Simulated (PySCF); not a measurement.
# How well do the runs reproduce experiment for CF4?

**What was measured.**

Chong, Molecules 2021, 26, 1947 (electron spectra of vapor-phase indole and four azaindoles) lists, for the gas: F 1s binding energy of F1/F3/F4/F5 695.56 eV.

From CORE65 (Golze, Keller, Rinke, J. Phys. Chem. Lett. 2020, 11, 1840), as tabulated in Jana, Herbert, J. Chem. Phys. 2023, 158, 094111, SI, for the gas: F 1s binding energy of F1/F3/F4/F5 695.2 eV; C 1s binding energy of C2 301.9 eV.

Wang, Chong, Molecules 2025, 30, 2887 (The role of exchange energy in modeling core-electron binding energies of strongly polar bonds) lists, for the gas: C 1s binding energy of C2 301.9 eV.

The runs below try to reproduce these values; the comparison stands at the end.

CF4.
Atom-mapped SMILES: `[F:1][C:2]([F:3])([F:4])[F:5]`

Geometry (PBE0-D3(BJ)/def2-SVP, Å), atoms numbered from 1 in this order:
```
atom  x, y, z in Å
F1    -0.2270    0.1570   -1.2865
C2    -0.0003    0.0001    0.0000
F3    -0.7720   -0.9574    0.4682
F4     1.2617   -0.3230    0.1853
F5    -0.2624    1.1232    0.6330
```

The PySCF runs (gas phase, on this PBE0-D3(BJ)/def2-SVP geometry; non-relativistic but for the core-level run):

```
                                                                          level                            job  basis functions  wall time
delta-SCF UKS SCAN, pcX-2 on the ionised atom, pcseg-1 elsewhere, spin-free X2C  ΔSCF core ionisation, 2 holes              101      4.3 s
```

Hardware: one thread of an x86-64 server, on a shared host.

## Comparison

**Core binding energies.** Delta-SCF UKS SCAN, pcX-2 on the ionised atom, pcseg-1 elsewhere, spin-free X2C in PySCF 2.14.0.

```
   level and atom  computed (eV)     measured (eV)  computed − measured (eV)
F 1s, F1/F3/F4/F5         695.43  695.56 and 695.2                     -0.13
         C 1s, C2         301.72   301.9 and 301.9                     -0.18
```

Sources, in the order of the opening: Chong, Molecules 2021, 26, 1947 (electron spectra of vapor-phase indole and four azaindoles); CORE65 (Golze, Keller, Rinke, J. Phys. Chem. Lett. 2020, 11, 1840), as tabulated in Jana, Herbert, J. Chem. Phys. 2023, 158, 094111, SI; Wang, Chong, Molecules 2025, 30, 2887 (The role of exchange energy in modeling core-electron binding energies of strongly polar bonds). Against the first value of each row the mean signed difference is -0.15 eV and the largest in size -0.18 eV. The computed values are vertical, without vibrational structure; measured positions hang on the energy calibration. The first atom of each set that the bonding makes equivalent was ionised and stands for the set.

No measured geometry was used, and the causes of the misses weren't examined.

Timing: the PySCF run behind this (5 atoms in its input) took 4.3 s (wall time) on one thread (processor not recorded).
